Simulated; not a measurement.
**BF+ (doublet): correlated methods under varied settings**

What do other methods and options give for BF+ (doublet) at this geometry, and how long do they take?

Method: the settings change from run to run; program: unnamed code, Gaussian basis.

12 further runs of the same task are left out: 2 for a known fault of the program, 3 that didn't finish, 7 set aside as unsound or not needed.

## (1) The system

The geometry is a PBE0/def2-TZVP stationary point (not a proven minimum) of the parent state, kept for this charge and spin.

2 atoms, charge 1, spin multiplicity 2.

Atoms are counted from 1 here; the program's logs count them from 0.

Bond lengths: B1–F2 1.263 Å.

## (2) CCSDT(Q) on UHF/STO-3G

Input file in.yaml:

```yaml
crystal:
  periodic: [false, false, false]
  atoms:
    - {symbol: B, position_ang: [0.000000, 0.000000, 0.000000]}
    - {symbol: F, position_ang: [0.000000, 0.000000, 1.263100]}
basis:
  gaussian: {orbitals: STO-3G}
total_charge: 1
magnetization: {spin_polarized: true, initial_magnetization: 1}
correlation: {method: ccsdt_q, electrons: all}
accuracy: high
output: {forces: true}
```

Run with:

```bash
$ dft run in.yaml --threads 1 --pin off --events-out ev --progress --plain --max-ram 2393MiB
```

Standard output, shortened:

```text
Functional definition: HF
  name "HF"
  cite "Fock, Z. Phys. 61, 126 (1930) doi:10.1007/BF01340294"
  parent pbe
[...]
149 factors; integrals over basis functions are off by at most 3.2e-8 eV
[...]
mean field -3322.34256997 eV, -122.0938374818 hartree, gradient 4.5e-9 eV, S^2 0.764209; 3 other end points of the search recorded, 0 dependent functions left out
reference -3322.34256997 eV, -122.0938374818 hartree; 7, 6 occupied and 3, 4 virtual orbitals, 149 factors
second order -1.80793541 eV of doubles, -0.00000000 eV of singles
cycle   1  -1.68398729 eV  change    1.2e-1 eV  update   1.3e-1
[...]
cycle  24  -2.29016828 eV  change   -1.5e-9 eV  update   1.1e-9
perturbative correction 0.00362473 eV, 0.0001332065 hartree
[...]
Total energy: -3324.62911352 eV, -122.1778664074 hartree
Atom 0 at     0.000000     0.000000     0.000000 Å, force     0.000000    -0.000000     1.097464 eV/Å
Atom 1 at     0.000000     0.000000     1.263100 Å, force    -0.000000     0.000000    -1.097464 eV/Å
Dipole moment:    -0.000000    -0.000000    -0.543694 e Å
```

It took 6.5 s on 1 thread of Arm Neoverse V2, shared host.

From the report: ⟨S²⟩ of the determinant 0.764 (pure doublet: 0.75); correlation -2.2865 eV; T1 0.025; largest double amplitude 0.08.

## (3) CCSD on UHF/def2-mTZVP

Input file in.yaml:

```yaml
crystal:
  periodic: [false, false, false]
  atoms:
    - {symbol: B, position_ang: [0.000000, 0.000000, 0.000000]}
    - {symbol: F, position_ang: [0.000000, 0.000000, 1.263100]}
basis:
  gaussian: {orbitals: def2-mTZVP}
total_charge: 1
magnetization: {spin_polarized: true, initial_magnetization: 1}
correlation: {method: ccsd, electrons: outside_noble_gas}
scf: {lower_state_search: light}
output: {forces: true}
```

The command is unchanged.

Standard output, shortened:

```text
Functional definition: HF
  name "HF"
  cite "Fock, Z. Phys. 61, 126 (1930) doi:10.1007/BF01340294"
  parent pbe
[...]
321 factors; integrals over basis functions are off by at most 1.4e-3 eV
[...]
mean field -3368.53977291 eV, -123.7915533762 hartree, gradient 4.0e-6 eV, S^2 0.753479; 2 other end points of the search recorded, 0 dependent functions left out
2 core orbitals not correlated: weight in the atoms' cores, before any rotation towards them, 1.000 or more for the frozen orbitals, at most 0.000 for the correlated occupied ones
reference -3368.53977291 eV, -123.7915533762 hartree; 5, 4 occupied and 31, 32 virtual orbitals, 321 factors
second order -6.27831588 eV of doubles, -0.00000000 eV of singles
cycle   1  -6.03167196 eV  change    2.5e-1 eV  update   8.6e-2
[...]
cycle  12  -6.29875639 eV  change    5.3e-7 eV  update   1.4e-6
[...]
Total energy: -3374.83852930 eV, -124.0230284041 hartree
Atom 0 at     0.000000     0.000000     0.000000 Å, force    -0.000000    -0.000000     2.897604 eV/Å
Atom 1 at     0.000000     0.000000     1.263100 Å, force     0.000000     0.000000    -2.897604 eV/Å
Dipole moment:    -0.000000    -0.000000    -0.790709 e Å
```

Wall time 1.2 s (1 thread of Arm Neoverse V2, shared host).

From the report: ⟨S²⟩ of the determinant 0.753 (pure doublet: 0.75); correlation -6.2988 eV; T1 0.023; largest double amplitude 0.03.

## (4) CCSDT(Q) on ROHF/6-31G

Input file in.yaml:

```yaml
crystal:
  periodic: [false, false, false]
  atoms:
    - {symbol: B, position_ang: [0.000000, 0.000000, 0.000000]}
    - {symbol: F, position_ang: [0.000000, 0.000000, 1.263100]}
basis:
  gaussian: {orbitals: 6-31G}
total_charge: 1
magnetization: {spin_polarized: false, initial_magnetization: 1}
correlation: {method: ccsdt_q, electrons: valence}
scf: {omitted_lower_state_checks: [cluster_reference]}
output: {forces: true}
```

Same command.

Standard output, shortened:

```text
Functional definition: HF
  name "HF"
  cite "Fock, Z. Phys. 61, 126 (1930) doi:10.1007/BF01340294"
  parent pbe
[...]
343 factors; integrals over basis functions are off by at most 1.6e-7 eV
[...]
mean field -3365.71701307 eV, -123.6878188654 hartree, gradient 2.0e-6 eV, S^2 0.750000; 3 other end points of the search recorded, 0 dependent functions left out
2 core orbitals not correlated: weight in the atoms' cores, before any rotation towards them, 1.000 or more for the frozen orbitals, at most 0.000 for the correlated occupied ones
reference -3365.71701307 eV, -123.6878188654 hartree; 5, 4 occupied and 11, 12 virtual orbitals, 343 factors
second order -4.27463073 eV of doubles, -0.01202319 eV of singles
cycle   1  -4.00813639 eV  change    2.8e-1 eV  update   1.0e-1
[...]
cycle  18  -4.44941703 eV  change   -5.0e-7 eV  update   1.7e-7
perturbative correction -0.00110126 eV, -0.0000404704 hartree
[...]
Total energy: -3370.16753135 eV, -123.8513723955 hartree
Atom 0 at     0.000000     0.000000     0.000000 Å, force    -0.000000    -0.000000    -0.803256 eV/Å
Atom 1 at     0.000000     0.000000     1.263100 Å, force     0.000000    -0.000000     0.803256 eV/Å
Dipole moment:     0.000000    -0.000000    -0.801055 e Å
Checks for a lower state left out: cluster_reference
```

Wall time 8 s (1 thread of Arm Neoverse V2, shared host).

From the report: correlation -4.4505 eV; T1 0.027; largest double amplitude 0.05.

## (5) CCSDT(Q) on ROHF/STO-3G

Input file in.yaml:

```yaml
crystal:
  periodic: [false, false, false]
  atoms:
    - {symbol: B, position_ang: [0.000000, 0.000000, 0.000000]}
    - {symbol: F, position_ang: [0.000000, 0.000000, 1.263100]}
basis:
  gaussian: {orbitals: STO-3G}
total_charge: 1
magnetization: {spin_polarized: false, initial_magnetization: 1}
correlation: {method: ccsdt_q, electrons: valence, diis_vectors: 2}
scf: {omitted_lower_state_checks: [cluster_reference]}
```

The command is unchanged.

Standard output, shortened:

```text
Functional definition: HF
  name "HF"
  cite "Fock, Z. Phys. 61, 126 (1930) doi:10.1007/BF01340294"
  parent pbe
[...]
149 factors; integrals over basis functions are off by at most 4.3e-8 eV
[...]
mean field -3322.28927809 eV, -122.0918790414 hartree, gradient 1.6e-6 eV, S^2 0.750000; 3 other end points of the search recorded, 0 dependent functions left out
2 core orbitals not correlated: weight in the atoms' cores, before any rotation towards them, 1.000 or more for the frozen orbitals, at most 0.000 for the correlated occupied ones
reference -3322.28927809 eV, -122.0918790414 hartree; 5, 4 occupied and 3, 4 virtual orbitals, 149 factors
second order -1.78928911 eV of doubles, -0.01804734 eV of singles
cycle   1  -1.69573746 eV  change    1.1e-1 eV  update   1.3e-1
[...]
cycle  26  -2.33337454 eV  change    7.3e-7 eV  update   4.8e-7
perturbative correction 0.03022063 eV, 0.0011105875 hartree
Total energy: -3324.59243201 eV, -122.1765183866 hartree
Checks for a lower state left out: cluster_reference
```

It took 1.4 s on 1 thread of Arm Neoverse V2, shared host.

From the report: correlation -2.3032 eV; T1 0.035; largest double amplitude 0.08.

## (6) BCCD/6-31++G**

Input file in.yaml:

```yaml
crystal:
  periodic: [false, false, false]
  atoms:
    - {symbol: B, position_ang: [0.000000, 0.000000, 0.000000]}
    - {symbol: F, position_ang: [0.000000, 0.000000, 1.263100]}
basis:
  gaussian: {orbitals: "6-31++G**", fitting: {mean_field: def2-universal-jkfit}}
total_charge: 1
magnetization: {spin_polarized: true, initial_magnetization: 1}
hamiltonian: {xc: {name: PBE0}}
correlation: {method: bccd, electrons: all, diis_vectors: 1}
output: {forces: true}
```

Same command.

Standard output, shortened:

```text
Functional definition: PBE0
  name "PBE0"
  cite "Adamo & Barone, J. Chem. Phys. 110, 6158 (1999) doi:10.1063/1.478522"
  cite "Perdew, Burke & Ernzerhof, Phys. Rev. Lett. 77, 3865 (1996) doi:10.1103/PhysRevLett.77.3865"
  parent pbe
[...]
152 factors; integrals over basis functions are off by at most 7.6e-2 eV
[...]
mean field -3377.74438776 eV, -124.1298167328 hartree, gradient 1.6e-6 eV, S^2 0.753546; 0 other end points of the search recorded, 0 dependent functions left out
reference -3367.00778829 eV, -123.7352539797 hartree; 7, 6 occupied and 31, 32 virtual orbitals, 152 factors
second order -6.34829740 eV of doubles, -0.24205278 eV of singles
cycle   1  -5.90540999 eV  change    6.7e-1 eV  update   1.1e-1
[...]
cycle  17  -6.25263899 eV  change    7.8e-6 eV  update   3.4e-6
[...]
Total energy: -3373.26042728 eV, -123.9650342244 hartree
Atom 0 at     0.000000     0.000000     0.000000 Å, force    -0.000000     0.000000     2.531952 eV/Å
Atom 1 at     0.000000     0.000000     1.263100 Å, force     0.000000    -0.000000    -2.531952 eV/Å
Dipole moment:     0.000000    -0.000000    -0.794374 e Å
```

Run time: 2.5 s. Hardware: 1 thread of Arm Neoverse V2, shared host.

From the report: ⟨S²⟩ of the determinant 0.754 (pure doublet: 0.75); correlation -6.2526 eV; largest double amplitude 0.03.

## (7) CCSDT on UHF/6-31++G**

Input file in.yaml:

```yaml
crystal:
  periodic: [false, false, false]
  atoms:
    - {symbol: B, position_ang: [0.000000, 0.000000, 0.000000]}
    - {symbol: F, position_ang: [0.000000, 0.000000, 1.263100]}
basis:
  gaussian: {orbitals: "6-31++G**"}
total_charge: 1
magnetization: {spin_polarized: true, initial_magnetization: 1}
correlation: {method: ccsdt, electrons: outside_noble_gas}
```

The command is unchanged.

Standard output, shortened:

```text
Functional definition: HF
  name "HF"
  cite "Fock, Z. Phys. 61, 126 (1930) doi:10.1007/BF01340294"
  parent pbe
[...]
565 factors; integrals over basis functions are off by at most 1.9e-7 eV
[...]
mean field -3367.29397296 eV, -123.7457710725 hartree, gradient 3.0e-6 eV, S^2 0.753318; 2 other end points of the search recorded, 0 dependent functions left out
2 core orbitals not correlated: weight in the atoms' cores, before any rotation towards them, 1.000 or more for the frozen orbitals, at most 0.000 for the correlated occupied ones
reference -3367.29397296 eV, -123.7457710725 hartree; 5, 4 occupied and 31, 32 virtual orbitals, 565 factors
second order -5.75643885 eV of doubles, -0.00000000 eV of singles
cycle   1  -5.55828509 eV  change    2.0e-1 eV  update   9.6e-2
[...]
cycle  17  -6.00745571 eV  change   -3.1e-7 eV  update   3.8e-7
Total energy: -3373.30142868 eV, -123.9665409980 hartree
```

Wall time 4.5 s (1 thread of Arm Neoverse V2, shared host).

From the report: ⟨S²⟩ of the determinant 0.753 (pure doublet: 0.75); correlation -6.0075 eV; T1 0.022; largest double amplitude 0.04.

## (8) CCSD on UHF/cc-pVTZ

Input file in.yaml:

```yaml
crystal:
  periodic: [false, false, false]
  atoms:
    - {symbol: B, position_ang: [0.000000, 0.000000, 0.000000]}
    - {symbol: F, position_ang: [0.000000, 0.000000, 1.263100]}
basis:
  gaussian: {orbitals: cc-pVTZ, fitting: {mean_field: def2-universal-jkfit}}
total_charge: 1
magnetization: {spin_polarized: true, initial_magnetization: 1}
correlation: {method: ccsd, electrons: outside_noble_gas}
scf: {omitted_lower_state_checks: [cluster_reference]}
output: {forces: true}
```

Same command.

Standard output, shortened:

```text
Functional definition: HF
  name "HF"
  cite "Fock, Z. Phys. 61, 126 (1930) doi:10.1007/BF01340294"
  parent pbe
[...]
152 factors; integrals over basis functions are off by at most 8.8e-1 eV
[...]
mean field -3368.49880548 eV, -123.7900478510 hartree, gradient 1.5e-6 eV, S^2 0.753297; 3 other end points of the search recorded, 0 dependent functions left out
2 core orbitals not correlated: weight in the atoms' cores, before any rotation towards them, 1.000 or more for the frozen orbitals, at most 0.000 for the correlated occupied ones
reference -3368.49880548 eV, -123.7900478510 hartree; 5, 4 occupied and 53, 54 virtual orbitals, 152 factors
second order -7.97810879 eV of doubles, -0.00000000 eV of singles
cycle   1  -7.73545932 eV  change    2.4e-1 eV  update   7.8e-2
[...]
cycle  12  -7.99936949 eV  change   -1.2e-7 eV  update   1.4e-6
[...]
Total energy: -3376.49817497 eV, -124.0840192575 hartree
Atom 0 at     0.000000     0.000000     0.000000 Å, force    -0.000000     0.000000     3.175760 eV/Å
Atom 1 at     0.000000     0.000000     1.263100 Å, force     0.000000    -0.000000    -3.175760 eV/Å
Dipole moment:    -0.000000     0.000000    -0.786424 e Å
Checks for a lower state left out: cluster_reference
```

It took 2.5 s on 1 thread of Arm Neoverse V2, shared host.

From the report: ⟨S²⟩ of the determinant 0.753 (pure doublet: 0.75); correlation -7.9994 eV; T1 0.021; largest double amplitude 0.03.

## (9) CCSDT on ROHF/6-31G

Input file in.yaml:

```yaml
crystal:
  periodic: [false, false, false]
  atoms:
    - {symbol: B, position_ang: [0.000000, 0.000000, 0.000000]}
    - {symbol: F, position_ang: [0.000000, 0.000000, 1.263100]}
basis:
  gaussian: {orbitals: 6-31G, point_charges: [{charge: -0.50, position_ang: [4.048, 0.849, -0.412]}]}
total_charge: 1
magnetization: {spin_polarized: false, initial_magnetization: 1}
correlation: {method: ccsdt, electrons: valence}
scf: {omitted_lower_state_checks: [cluster_reference]}
output: {forces: true}
```

Same command.

Standard output, shortened:

```text
Functional definition: HF
  name "HF"
  cite "Fock, Z. Phys. 61, 126 (1930) doi:10.1007/BF01340294"
  parent pbe
[...]
343 factors; integrals over basis functions are off by at most 1.6e-7 eV
[...]
mean field -3367.48508086 eV, -123.7527941582 hartree, gradient 2.0e-6 eV, S^2 0.750000; 2 other end points of the search recorded, 0 dependent functions left out
2 core orbitals not correlated: weight in the atoms' cores, before any rotation towards them, 1.000 or more for the frozen orbitals, at most 0.000 for the correlated occupied ones
reference -3367.48508086 eV, -123.7527941582 hartree; 5, 4 occupied and 11, 12 virtual orbitals, 343 factors
second order -4.25889449 eV of doubles, -0.01183162 eV of singles
cycle   1  -3.99795004 eV  change    2.7e-1 eV  update   1.0e-1
[...]
cycle  18  -4.43209956 eV  change   -4.8e-7 eV  update   1.7e-7
[...]
Total energy: -3371.91718042 eV, -123.9156708129 hartree
Atom 0 at     0.000000     0.000000     0.000000 Å, force     0.409967     0.085984    -0.885197 eV/Å
Atom 1 at     0.000000     0.000000     1.263100 Å, force     0.010373     0.002176     0.839178 eV/Å
Dipole moment:     0.029262     0.006137    -0.807920 e Å
Checks for a lower state left out: cluster_reference
```

Wall time 2.1 s (1 thread of Arm Neoverse V2, shared host).

From the report: correlation -4.4321 eV; T1 0.027; largest double amplitude 0.05.

## (10) CCSD(T) on UHF/pcseg-2

Input file in.yaml:

```yaml
crystal:
  periodic: [false, false, false]
  atoms:
    - {symbol: B, position_ang: [0.000000, 0.000000, 0.000000]}
    - {symbol: F, position_ang: [0.000000, 0.000000, 1.263100]}
basis:
  gaussian: {orbitals: pcseg-2}
total_charge: 1
magnetization: {spin_polarized: true, initial_magnetization: 1}
correlation: {method: ccsd_t, electrons: outside_noble_gas}
output: {forces: true}
```

Launched as before.

Standard output, shortened:

```text
Functional definition: HF
  name "HF"
  cite "Fock, Z. Phys. 61, 126 (1930) doi:10.1007/BF01340294"
  parent pbe
[...]
365 factors; integrals over basis functions are off by at most 1.7e-3 eV
[...]
mean field -3368.50154439 eV, -123.7901485038 hartree, gradient 2.4e-6 eV, S^2 0.753219; 2 other end points of the search recorded, 0 dependent functions left out
2 core orbitals not correlated: weight in the atoms' cores, before any rotation towards them, 1.000 or more for the frozen orbitals, at most 0.000 for the correlated occupied ones
reference -3368.50154439 eV, -123.7901485038 hartree; 5, 4 occupied and 53, 54 virtual orbitals, 365 factors
second order -7.70010622 eV of doubles, -0.00000000 eV of singles
cycle   1  -7.48433440 eV  change    2.2e-1 eV  update   7.9e-2
[...]
cycle  11  -7.73984425 eV  change   -6.7e-6 eV  update   3.5e-6
perturbative correction -0.26846547 eV, -0.0098659240 hartree
[...]
Total energy: -3376.50985411 eV, -124.0844484578 hartree
Atom 0 at     0.000000     0.000000     0.000000 Å, force     0.000000    -0.000000     3.079994 eV/Å
Atom 1 at     0.000000     0.000000     1.263100 Å, force    -0.000000     0.000000    -3.079994 eV/Å
Dipole moment:     0.000000    -0.000000    -0.769362 e Å
```

Wall time 5.5 s (1 thread of Arm Neoverse V2, shared host).

From the report: ⟨S²⟩ of the determinant 0.753 (pure doublet: 0.75); correlation -8.0083 eV; T1 0.021; largest double amplitude 0.03.

## (11) The runs in one table

Where basis and cores are those of an earlier UCCSDT(Q)/cc-pVTZ run (-3376.7948 eV), and the state is the same kind, the miss against it is given.

```csv
level,correlated,functions,energy (eV),from UCCSDT(Q) (meV),time
CCSDT(Q) on UHF/STO-3G,all,10,-3324.6291,,6.5 s
CCSD on UHF/def2-mTZVP,outside noble gas,38,-3374.8385,,1.2 s
CCSDT(Q) on ROHF/6-31G,valence,18,-3370.1675,,8 s
CCSDT(Q) on ROHF/STO-3G,valence,10,-3324.5924,,1.4 s
BCCD/6-31++G** (on PBE0 orbitals),all,38,-3373.2604,,2.5 s
CCSDT on UHF/6-31++G**,outside noble gas,38,-3373.3014,,4.5 s
CCSD on UHF/cc-pVTZ,outside noble gas,60,-3376.4982,296.6,2.5 s
CCSDT on ROHF/6-31G (beside a point charge),valence,18,-3371.9172,,2.1 s
CCSD(T) on UHF/pcseg-2,outside noble gas,60,-3376.5099,,5.5 s
```

## (12) Outcome

| quantity | value |
| --- | --- |
| runs | 9 |
| quickest | CCSD on UHF/def2-mTZVP, 1.2 s |
| slowest | CCSDT(Q) on ROHF/6-31G, 8 s |

What this shows: Total energies in different bases, with other cores or another treatment of relativity can't be set against each other. CCSDT(Q) on ROHF/6-31G took 7 times as long as CCSD on UHF/def2-mTZVP; the jobs differ in more than the method.
